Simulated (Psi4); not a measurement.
**OH (SMILES [OH]): UTPSS/def2-SV(P) (sweep point 1)**

We compute a structure relaxation of OH. 

Program for the calculation: Psi4 1.11.

5 further runs of the same task are left out: 5 set aside as unsound or not needed.

**What is known from experiment.**

The best established values for the free radical concern the A ²Σ⁺–X ²Π transition. Comb-referenced laser-induced fluorescence on a cold molecular beam puts the v = 0 origin of A at 971954529.2 MHz for ¹⁶OH and at 973940524.8 MHz for ¹⁶OD, the latter with errors of 0.021 and 0.062 MHz [1]. These are origins of an effective Hamiltonian written in N². The stretch is softer in A than in X, so zero-point energy lowers the origin by roughly 280 cm⁻¹ in OH and 200 cm⁻¹ in OD relative to the difference between the potential minima.

For OD, a fit to earlier term values gives 32528.873 cm⁻¹, counted from the lowest X level [2]. This is about 42 cm⁻¹ above the beam value because the zero of energy differs.

The rotational constants of A (v = 0) are 508601.5809 ± 0.0053 MHz for OH and 271124.841 ± 0.013 MHz for OD [1]. For X (v = 0), a global fit from earlier work gives 555661.4693 and 296158.6891 MHz [1], while another set based on earlier data has 18.5504 and 9.8831 cm⁻¹ [2]. The two OH values differ by about 0.016 cm⁻¹, probably through the form of the Hamiltonian. The spin-orbit constant of X in OH, also from earlier data, is −139.0746 cm⁻¹ [2].

Hyperfine constants of A (v = 0) come from fits that join the beam lines to earlier splittings. For the proton, b_F is 772.077 ± 0.026 MHz and c is 161.732 ± 0.068 MHz; for the deuteron they are 118.468 ± 0.020 and 24.863 ± 0.056 MHz, with eQq₀ = 0.277 ± 0.026 MHz [1]. The ratios of H to D, near 6.5, are those expected from the nuclear moments.

The D ²Σ⁻ state was measured by vacuum-ultraviolet Fourier-transform absorption in discharges through water vapour and helium. Counted from the lowest X level, its v = 0 and v = 1 origins are 81798.3457 ± 0.0084 and 84361.745 ± 0.033 cm⁻¹ in OH, and 81904.8700 ± 0.0092 and 83813.5024 ± 0.0059 cm⁻¹ in OD [2]. The vibrational intervals are thus 2563.40 and 1908.63 cm⁻¹. In OD, B is 8.22893 ± 0.00045 cm⁻¹ for v = 0 and 8.0568 ± 0.0059 cm⁻¹ for v = 1 [2].

Matrix values are less direct. The OH stretch lies at 3548.5 cm⁻¹ in irradiated, carbon-doped solid argon at 10 K [4]. A harmonic frequency for the free radical should be roughly 190 cm⁻¹ higher, mostly through anharmonicity, with some 20 cm⁻¹ due to the matrix. In solid neon at 7 K, OH from photolysed trace water shows sharp lines at 308 and 283 nm [3], which match the 0–0 and 1–0 bands of A–X.

The most doubtful value for structural comparison is B = 15.201 ± 0.014 cm⁻¹ for D (v = 0) in OH, a locally perturbed level fitted with higher-order terms [2]. It is about two per cent below what mass scaling from OD gives.

Sources

[1] "Precision spectra of $A\, ^2\Sigma^+,v'=0 \leftarrow X\, ^2\Pi_{3/2},v''=0,J''=3/2$ transitions in $^{16}$OH and $^{16}$OD" (2018, arXiv:1805.10194)
[2] "High-resolution one-photon absorption spectroscopy of the $D\,{}^2\Sigma^- \leftarrow X\,{}^2\Pi$ system of radical OH and OD" (2017, arXiv:1709.02509)
[3] "Can neutral and ionized PAHs be carriers of the UV extinction bump and the diffuse interstellar bands?" (2011, arXiv:1108.2972)
[4] "Laboratory experiments on the low temperature formation of carbonaceous grains in the ISM" (2017, arXiv:1710.08445)

The runs below aren't set against these values.

## 1. The system as given

OH: 2 atoms, total charge 0, spin state doublet. SMILES: `[OH]`. The coordinates come from a GFN2-xTB relaxation. The run starts from this shape.

Bond lengths: O1–H2 0.963 Å.

## 2. A geometry optimisation at UTPSS/def2-SV(P) (sweep point 1)

The input, job.inp:

```
memory 1600 mb

molecule {
  0 2
  O      0.411770    -0.131830     0.212430
  H     -0.411770     0.131830    -0.212430
  symmetry c1
}

set {
  basis def2-SV(P)
  reference uks
  puream true
  scf_type pk
  dft_radial_points 99
  dft_spherical_points 590
  g_convergence gau_tight
  geom_maxiter 50
  maxiter 150
}

e_tot, wfn = optimize('tpss', return_wfn=True)
print_variables()
```

On the command line:

```
$ psi4 -n 1 job.inp job.out
```

job.out:

```text
Psi4 1.11 release

gradient() will perform analytic gradient computation.

   => Loading Basis Set <=

    Name: DEF2-SV(P)
    Role: ORBITAL
    Keyword: BASIS

         ---------------------------------------------------------
                                   SCF
                              UKS Reference
                        1 Threads,   1525 MiB Core
         ---------------------------------------------------------

  ==> Geometry <==

    Molecular point group: c1
    Full point group: C_inf_v

    Geometry (in Angstrom), charge = 0, multiplicity = 2:

       Center              X                  Y                   Z               Mass
    ------------   -----------------  -----------------  -----------------  -----------------
         O           -0.000000000000    -0.000000000000     0.057107947360    15.994914619570
         H            0.000000000000     0.000000000000    -0.906344566675     1.007825032230

  Running in c1 symmetry.

  Rotational constants: A = ************  B =     19.15524  C =     19.15524 [cm^-1]
  Rotational constants: A = ************  B = 574259.79068  C = 574259.79068 [MHz]
  Nuclear repulsion =    4.394007617076014

  Charge       = 0
  Multiplicity = 2
  Electrons    = 9
  Nalpha       = 5
  Nbeta        = 4

  ==> Algorithm <==

  SCF Algorithm Type is PK.
  DIIS enabled.
  MOM disabled.
  Fractional occupation disabled.
  Guess Type is SAD.
  Energy threshold   = 1.00e-08
  Density threshold  = 1.00e-08
  Integral threshold = 1.00e-12

  ==> Primary Basis <==

  Basis Set: DEF2-SV(P)
    Blend: DEF2-SV(P)
    Number of shells: 8
    Number of basis functions: 16
    Number of Cartesian functions: 17
    Spherical Harmonics?: true
    Max angular momentum: 2

  ==> DFT Potential <==

   => LibXC <=

    Version 7.1.2

   => Composite Functional: TPSS <=

    TPSS Meta-GGA XC Functional

    Deriv               =              1
    GGA                 =           TRUE
    Meta                =           TRUE

    Exchange Hybrid     =          FALSE
    MP2 Hybrid          =          FALSE

   => Exchange Functionals <=

    1.0000   XC_MGGA_X_TPSS

   => Correlation Functionals <=

    1.0000   XC_MGGA_C_TPSS

   => LibXC Density Thresholds  <==

    XC_MGGA_C_TPSS:  1.00E-15
    XC_MGGA_X_TPSS:  1.00E-15

   => Molecular Quadrature <=

    Radial Scheme          =       TREUTLER
    Pruning Scheme         =           NONE
    Nuclear Scheme         =       TREUTLER

    Blocking Scheme        =         OCTREE
    BS radius alpha        =              1
    Pruning alpha          =              1
    Radial Points          =             99
    Spherical Points       =            590
    Total Points           =         113123
    Total Blocks           =            901
    Max Points             =            256
    Max Functions          =             16
    Weights Tolerance      =       1.00E-15

  ==> Integral Setup <==

  Using in-core PK algorithm.
   Calculation information:
      Number of atoms:                   2
      Number of AO shells:               8
      Number of primitives:             16
      Number of atomic orbitals:        17
      Number of basis functions:        16

      Integral cutoff                 1.00e-12
      Number of threads:                 1

  Performing in-core PK
  Using 18632 doubles for integral storage.
  We computed 666 shell quartets total.
  Whereas there are 666 unique shell quartets.

  ==> DiskJK: Disk-Based J/K Matrices <==

    J tasked:                  Yes
    K tasked:                   No
    wK tasked:                  No
    Memory [MiB]:             1014
    Schwarz Cutoff:          1E-12

  Cached 100.0% of DFT collocation blocks in 0.127 [GiB].

  Minimum eigenvalue in the overlap matrix is 7.8075020269E-02.
  Reciprocal condition number of the overlap matrix is 2.6439557855E-02.
    Using symmetric orthogonalization.

  ==> Pre-Iterations <==

  SCF Guess: Superposition of Atomic Densities via on-the-fly atomic UHF (no occupation information).

   -------------------------
    Irrep   Nso     Nmo
   -------------------------
     A         16      16
   -------------------------
    Total      16      16
   -------------------------

  ==> Iterations <==

                        Total Energy        Delta E     RMS |[F,P]|

   @UKS iter SAD:   -75.35293302487490   -7.53529e+01   0.00000e+00
   @UKS iter   1:   -75.61146172872475   -2.58529e-01   2.24693e-02 ADIIS/DIIS
   @UKS iter   2:   -75.57776808492896    3.36936e-02   2.88550e-02 ADIIS/DIIS
   @UKS iter   3:   -75.66394858452448   -8.61805e-02   6.36518e-04 ADIIS/DIIS
   @UKS iter   4:   -75.66399901627608   -5.04318e-05   7.68424e-05 DIIS
   @UKS iter   5:   -75.66400061381412   -1.59754e-06   2.12231e-05 DIIS
   @UKS iter   6:   -75.66400074714002   -1.33326e-07   4.35810e-06 DIIS
   @UKS iter   7:   -75.66400075240551   -5.26549e-09   1.02070e-06 DIIS
   @UKS iter   8:   -75.66400075254691   -1.41398e-10   1.16264e-07 DIIS
   @UKS iter   9:   -75.66400075254971   -2.79954e-12   1.01897e-08 DIIS
   @UKS iter  10:   -75.66400075254978   -7.10543e-14   2.81669e-09 DIIS
  Energy and wave function converged.

  ==> Post-Iterations <==

   Electrons on quadrature grid:
      Nalpha   =    5.0000000003 ; deviation = 2.537e-10
      Nbeta    =    4.0000000004 ; deviation = 4.417e-10
      Ntotal   =    9.0000000007 ; deviation = 6.954e-10

   @Spin Contamination Metric:   1.871448311E-03
   @S^2 Expected:                7.500000000E-01
   @S^2 Observed:                7.518714483E-01
   @S   Expected:                5.000000000E-01
   @S   Observed:                5.000000000E-01

    Orbital Energies [Eh]
    ---------------------

[... 24 lines left out ...]
    Final Occupation by Irrep:
[... 11 lines left out ...]
    One-Electron Energy =                -112.6893647638179630
[... 2 lines left out ...]
    Empirical Dispersion Energy =           0.0000000000000000
[... 25 lines left out ...]
 Dipole X            :          0.0000000            0.0000000            0.0000000
[... 60 lines left out ...]
    Weights Tolerance      =       1.00E-15
[... 40 lines left out ...]
	   Step    Total Energy     Delta E     Max Force     RMS Force      Max Disp      RMS Disp   ~
[... 111 lines left out ...]
                        Total Energy        Delta E     RMS |[F,P]|
[... 3 lines left out ...]
   @UKS iter   2:   -75.66477411340615   -1.59800e-05   5.10877e-04 ADIIS/DIIS
[... 2 lines left out ...]
   @UKS iter   5:   -75.66480209622588   -1.26838e-09   6.03742e-07 DIIS
[... 2 lines left out ...]
   @UKS iter   8:   -75.66480209637729   -2.84217e-14   3.60812e-09 DIIS
[... 10 lines left out ...]
   @S^2 Expected:                7.500000000E-01
[... 2 lines left out ...]
   @S   Observed:                5.000000000E-01
[... 12 lines left out ...]
    Nuclear Repulsion Energy =              4.2726868396986086
[... 2 lines left out ...]
    DFT Exchange-Correlation Energy =      -8.9057444025642560
[... 2 lines left out ...]
    Total Energy =                        -75.6648020963772865
[... 25 lines left out ...]
 Dipole Z            :          0.1878126           -0.8735141           -0.6857015
[... 75 lines left out ...]
	Measures of convergence in internal coordinates in au.
[... 67 lines left out ...]
    Weights Tolerance      =       1.00E-15
[... 20 lines left out ...]
   @UKS iter   1:   -75.66481456295118   -1.67038e-03   8.78351e-05 DIIS
[... 2 lines left out ...]
   @UKS iter   4:   -75.66481538134579   -4.43832e-08   3.12757e-07 DIIS
[... 2 lines left out ...]
   @UKS iter   7:   -75.66481538137747   -9.94760e-14   3.96307e-09 DIIS
[... 10 lines left out ...]
   @S^2 Expected:                7.500000000E-01
[... 2 lines left out ...]
   @S   Observed:                5.000000000E-01
[... 12 lines left out ...]
    Nuclear Repulsion Energy =              4.2566043115428558
[... 2 lines left out ...]
    DFT Exchange-Correlation Energy =      -8.9041165867954000
[... 2 lines left out ...]
    Total Energy =                        -75.6648153813774655
[... 25 lines left out ...]
 Dipole Z            :          0.1910094           -0.8768145           -0.6858051
[... 75 lines left out ...]
	Measures of convergence in internal coordinates in au.
[... 68 lines left out ...]
                        Total Energy        Delta E     RMS |[F,P]|
[... 3 lines left out ...]
   @UKS iter   2:   -75.66481552047775   -3.11680e-09   7.38764e-06 DIIS
[... 2 lines left out ...]
   @UKS iter   5:   -75.66481552635395   -3.26850e-13   1.00636e-08 DIIS
[... 10 lines left out ...]
   @Spin Contamination Metric:   1.981646037E-03
[... 2 lines left out ...]
   @S   Expected:                5.000000000E-01
[... 9 lines left out ...]
  @UKS Final Energy:   -75.66481552635398
[... 5 lines left out ...]
    Two-Electron Energy =                  41.4278539808165931
[... 2 lines left out ...]
    VV10 Nonlocal Energy =                  0.0000000000000000
[... 25 lines left out ...]
 Dipole Y            :         -0.0000000            0.0000000           -0.0000000
[... 74 lines left out ...]
	                                 ==> Convergence Check <==
[... 8 lines left out ...]
	  Convergence Criteria              o    1.50e-05 *    1.00e-05 *    6.00e-05 *    4.00e-05 *
[... 64 lines left out ...]
   @UKS iter   1:   -75.66481552786254   -1.83827e-05   9.69549e-07 DIIS
[... 2 lines left out ...]
   @UKS iter   4:   -75.66481552796230   -5.42855e-12   4.96934e-09 DIIS
[... 10 lines left out ...]
   @S^2 Expected:                7.500000000E-01
[... 2 lines left out ...]
   @S   Observed:                5.000000000E-01
[... 39 lines left out ...]
    Nuclear Repulsion Energy =              4.2547477600525152
[... 2 lines left out ...]
    DFT Exchange-Correlation Energy =      -8.9039286516487088
[... 2 lines left out ...]
    Total Energy =                        -75.6648155279623040
[... 1 line left out ...]
  UHF NO Occupations:
  HONO-2 :    3  A 1.9997721
  HONO-1 :    4  A 1.9992866
  HONO-0 :    5  A 1.0000000
  LUNO+0 :    6  A 0.0007134
  LUNO+1 :    7  A 0.0002279
  LUNO+2 :    8  A 0.0000499
  LUNO+3 :    9  A 0.0000001

Computation Completed

Properties will be evaluated at   0.000000,   0.000000,   0.000000 [a0]

Properties computed using the SCF density matrix

 Multipole Moments:

 ------------------------------------------------------------------------------------
     Multipole            Electronic (a.u.)      Nuclear  (a.u.)        Total (a.u.)
 ------------------------------------------------------------------------------------

 L = 1.  Multiply by 2.5417464519 to convert [e a0] to [Debye]
 Dipole X            :         -0.0000000            0.0000000           -0.0000000
 Dipole Y            :         -0.0000000            0.0000000           -0.0000000
 Dipole Z            :          0.1913806           -0.8771971           -0.6858165
 Magnitude           :                                                    0.6858165

 ------------------------------------------------------------------------------------

	total time  =          3 seconds =       0.05 minutes

         ------------------------------------------------------------
                                   SCF GRAD
         ------------------------------------------------------------

  ==> Geometry <==

    Molecular point group: c1
    Full point group: C_inf_v

    Geometry (in Angstrom), charge = 0, multiplicity = 2:

       Center              X                  Y                   Z               Mass
    ------------   -----------------  -----------------  -----------------  -----------------
         O           -0.000000000000    -0.000000000000     0.058977116823    15.994914619570
         H            0.000000000000     0.000000000000    -0.936009642465     1.007825032230

  Nuclear repulsion =    4.254747760052515

   => Molecular Quadrature <=

    Radial Scheme          =       TREUTLER
    Pruning Scheme         =           NONE
    Nuclear Scheme         =       TREUTLER

    Blocking Scheme        =         OCTREE
    BS radius alpha        =              1
    Pruning alpha          =              1
    Radial Points          =             99
    Spherical Points       =            590
    Total Points           =         113129
    Total Blocks           =            899
    Max Points             =            256
    Max Functions          =             16
    Weights Tolerance      =       1.00E-15

  -Total Gradient:
     Atom            X                  Y                   Z
    ------   -----------------  -----------------  -----------------
       1       -0.000000000000     0.000000000000    -0.000004011824
       2       -0.000000000000    -0.000000000000     0.000003831895

	total time  =          0 seconds =       0.00 minutes

    			-----------------------------------------

    			 OPTKING 3.0: for geometry optimizations

    			        with contributions from

    			-----------------------------------------

	                            ===> Fragment 1 <==

	 Z (Atomic Numbers)          Masses                          Geom
	       8.000000            15.994915         -0.00000000 -0.00000000  0.11145060
	       1.000000             1.007825          0.00000000  0.00000000 -1.76880188

	 - Coordinate -           - BOHR/RAD -       - ANG/DEG -
	 R(1,2)           =         1.880252           0.994987

	        --- Internal Coordinate Step in ANG or DEG, aJ/ANG or AJ/DEG ---
	-------------------------------------------------------------------------------
	           Coordinate      Previous         Force          Change          New
	           ----------      --------        ------          ------        ------
	               R(1,2)       0.99499        0.00003        0.00000       0.99499
	-------------------------------------------------------------------------------

	                                 ==> Convergence Check <==

	Measures of convergence in internal coordinates in au.

	Criteria marked as inactive (o), active & met (*), and active & unmet ( ).

	----------------------------------------------------------------------------------------------
	   Step    Total Energy     Delta E     Max Force     RMS Force      Max Disp      RMS Disp
	----------------------------------------------------------------------------------------------
	  Convergence Criteria              o    1.50e-05 *    1.00e-05 *    6.00e-05 *    4.00e-05 *
	----------------------------------------------------------------------------------------------
	     5     -75.66481553   -1.61e-09 o    3.92e-06 *    3.92e-06 *    8.24e-06 *    8.24e-06 *  ~
	----------------------------------------------------------------------------------------------

Next Geometry in Ang
	Fragment 1 (Ang)

	    O  -0.0000000000  -0.0000000000   0.0589792965
	    H   0.0000000000   0.0000000000  -0.9360118222

    Final optimized geometry and variables:
    Molecular point group: c1
    Full point group: C_inf_v

    Geometry (in Angstrom), charge = 0, multiplicity = 2:

    O           -0.000000000000    -0.000000000000     0.058977116823
    H            0.000000000000     0.000000000000    -0.936009642465

  Variable Map:
  ----------------------------------------------------------------------------
  "CURRENT ENERGY"              =>     -75.664815527962
  "CURRENT REFERENCE ENERGY"    =>     -75.664815527962
  "DD SOLVATION ENERGY"         =>       0.000000000000
  "DFT FUNCTIONAL TOTAL ENERGY" =>     -75.664815527962
  "DFT TOTAL ENERGY"            =>     -75.664815527962
  "DFT VV10 ENERGY"             =>       0.000000000000
  "DFT XC ENERGY"               =>      -8.903928651649
  "GRID ELECTRONS ALPHA"        =>       4.999999999538
  "GRID ELECTRONS BETA"         =>       3.999999999812
  "GRID ELECTRONS TOTAL"        =>       8.999999999350
  "NUCLEAR REPULSION ENERGY"    =>       4.254747760053
  "ONE-ELECTRON ENERGY"         =>    -112.443332530935
  "OPTIMIZATION ITERATIONS"     =>       5.000000000000
  "PCM POLARIZATION ENERGY"     =>       0.000000000000
  "PE ENERGY"                   =>       0.000000000000
  "SCF ITERATION ENERGY"        =>     -75.664815527962
  "SCF ITERATIONS"              =>       4.000000000000
  "SCF TOTAL ENERGY"            =>     -75.664815527962
  "TWO-ELECTRON ENERGY"         =>      41.427697894569
  "XC GRID RADIAL POINTS"       =>      99.000000000000
  "XC GRID SPHERICAL POINTS"    =>     590.000000000000
  "XC GRID TOTAL POINTS"        =>  113129.000000000000

  Array Variable Map:
  ----------------------------------------------------------------------------
  "CURRENT DIPOLE"              =>      -0.000000000000 ... -0.685816474815 1 by 3
  "CURRENT GRADIENT"            =>      -0.000000000000 ... 0.000003831895 2 by 3
  "DFT TOTAL GRADIENT"          =>      -0.000000000000 ... 0.000003831895 2 by 3
  "SCF DIPOLE"                  =>      -0.000000000000 ... -0.685816474815 1 by 3
  "SCF TOTAL ENERGIES"          =>     -75.664797145133 ... -75.664815527962 1 by 5
  "SCF TOTAL GRADIENT"          =>      -0.000000000000 ... 0.000003831895 2 by 3

    Psi4 run time: 0:00:21.58

[set-up sections that repeat, and orbital energies of the middle runs, are left out above]
```

The script printed:

```text
Optimizer: Optimization complete!
```

Run time: 23 s. Hardware: 1 thread of Intel Xeon Platinum 8488C (Sapphire Rapids), shared host; peak memory 0.36 GiB.

Step by step:

```csv
step,energy from the first frame kept (eV),largest force (eV/Å)
0,0.0000,1.4590
1,-0.0218,0.1756
2,-0.0222,0.0182
3,-0.0222,0.0019
4,-0.0222,0.0002
```

After the run. Bond lengths: O1–H2 0.995 Å.

## 3. Results

At UTPSS/def2-SV(P) (sweep point 1):

| quantity | value |
| --- | --- |
| total energy at the end | -75.66482 Eh |
| dipole moment | 1.74 D |
| HOMO energy (highest over α and β) | -6.70 eV |
| LUMO energy (lowest over α and β) | -5.16 eV |
| bond length | 0.995 Å |
| ⟨S²⟩ | 0.752 |

In words: At the final geometry: Bond lengths: O1–H2 0.995 Å. The optimisation took 5 steps and changed the energy by -0.022 eV.
